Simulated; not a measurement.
Candidates compared on computed values. A storage capacitor needs a fixed capacitance, and at a given film thickness the permittivity sets the area; how thin a film may be depends on its barriers, which grow with the gap.

sapphire serves as the reference. Film 6 nm, capacitance 8 fF, 0.5 V across it, a pillar 20 nm in diameter (0.0628 μm around).

Methods, by column: ε₀: PBE, linear response, mean over directions (which differ by under 30 %); gap: HSE06, on its own or a semilocal cell; the largest Born charge: PBE, a third of the trace, mean by element. Cells of the HSE06 gaps: its own cell for sapphire, CdF2, SrCl2, KZnF3, BaF2, CsI; the r²SCAN cell for CaF2.

Runs started from generated or typed cells of the structure named: CaF2 (for some of its values). Spin–orbit coupling is left out unless named; in separate runs it moves the gap by CsI −0.23 eV (r²SCAN); it moves the gap of CdF2, SrCl2, BaF2 by under 0.05 eV.

```tsv
crystal	ε₀ (static)	E_g (eV)	largest Born charge (e)	measured ε₀
sapphire (α-Al2O3), reference	11.0	8.16	3.0	–
CaF2 (fluorite)	8.73	9.45	2.4	–
CdF2 (fluorite)	9.81	5.14	2.5	8.10
SrCl2 (fluorite)	8.55	6.57	2.5	–
KZnF3 (cubic perovskite)	10.6	6.28	2.3	8.60
BaF2 (fluorite)	9.12	8.74	2.6	–
CsI (CsCl type)	9.25	4.73	1.3	–
```

Definitions used: C/A = 8.854 ε₀/t; height = C/(C/A)/perimeter; equivalent oxide thickness = 3.9 t/ε₀; charge = (C/A) × V, with 1 fF·V/μm² = 0.1 μC/cm².

Problem. Compute capacitance, pillar height, EOT and charge for CaF2, showing the steps.

Solution. 
- C/A = 8.854 × 8.73/6 = 12.88 fF/μm²
- pillar height: 8/12.88/0.0628 = 9.9 μm
- EOT: 3.9 × 6/8.73 = 2.68 nm
- charge: 0.1 × 12.88 × 0.5 = 0.64 μC/cm²

Problem. Rank all rows by pillar height, lowest first.

Solution. The same steps for every row:

| crystal | capacitance (fF/μm²) | pillar height (μm) | EOT (nm) | charge (μC/cm²) |
|---|---|---|---|---|
| sapphire (α-Al2O3), reference | 16.23 | 7.8 | 2.13 | 0.81 |
| CaF2 (fluorite) | 12.88 | 9.9 | 2.68 | 0.64 |
| CdF2 (fluorite) | 14.48 | 8.8 | 2.39 | 0.72 |
| SrCl2 (fluorite) | 12.62 | 10 | 2.74 | 0.63 |
| KZnF3 (cubic perovskite) | 15.64 | 8.1 | 2.21 | 0.78 |
| BaF2 (fluorite) | 13.46 | 9.5 | 2.57 | 0.67 |
| CsI (CsCl type) | 13.65 | 9.3 | 2.53 | 0.68 |

By pillar height (lowest first): sapphire (7.8 ± 1.8) ≈ KZnF3 (8.1 ± 1.9) ≈ CdF2 (8.8 ± 2.0) ≈ CsI (9.3 ± 2.1) ≈ BaF2 (9.5 ± 2.2) ≈ CaF2 (9.9 ± 2.3) ≈ SrCl2 (10 ± 2.3). The ± follows from allowances picked for this note (ε₀ 22 %, the root-mean-square miss of the measured rows, 6 % for the model), carried to first order and added in quadrature; ≈ joins neighbours closer than their two ± added in quadrature. 0 of the 6 others clearly beat the reference on this figure.

ε₀, computed minus measured: CdF2 +21 %, KZnF3 +23 %.

ε₀ near a polar instability depends steeply on volume, functional and temperature; interfacial dead layers lower it in films, and curvature is ignored. HSE06 gaps come from coarse meshes and special points. Where several phases of a formula are at hand, those over 0.1 eV/atom above the lowest were not drawn (by r²SCAN where it compared them, else by the largest value; a layered or molecular lowest phase counts only with a dispersion term); other phases could lie lower still. Crystals of Pb, Bi, Tl or Hg, those whose gap spin–orbit coupling moves by over 0.3 eV, and those of Te, I or Sb with no such test at hand were not drawn. The rows are a sample and no shortlist: familiar crystals first, some related and some not, whatever their agreement with measurement; tables with many equal figures were not kept. Limits of the draw: gap over 2.8 eV, ε₀ of 8 to 250, no mode under 5 cm⁻¹; for ε, a gap over 0.5 eV at its level, values under 300, no layered crystals; no unfamiliar magnets, and cubic perovskites only if shown or known to be stable. As a rule kept out of such tables: 4f compounds, open-shell compounds run without a Hubbard term, cells found unstable in the tests at hand, cells close to a higher symmetry, and runs set to a pressure or over 12 % in volume from the crystal's fullest run. A dash marks a value that is not given here.

A measured value of the kinds listed is shown where the reference table holds a checked lead value of that kind for the structure, not marked there as doubtful, approximate or recalled, whatever its agreement with ours; values from the Materials Project, the COD, web pages and sources after 2024 are not used, and direct gaps only where our runs find the gap direct. Sources of the measured entries: CdF2 ε₀ (room temperature; 300 K), as given in arXiv:1907.03971. KZnF3 ε₀ (room temperature), as given in Dubrovin et al. 2021, arXiv:2110.13026. Differences from them hold thermal and zero-point effects unless the basis says static lattice.
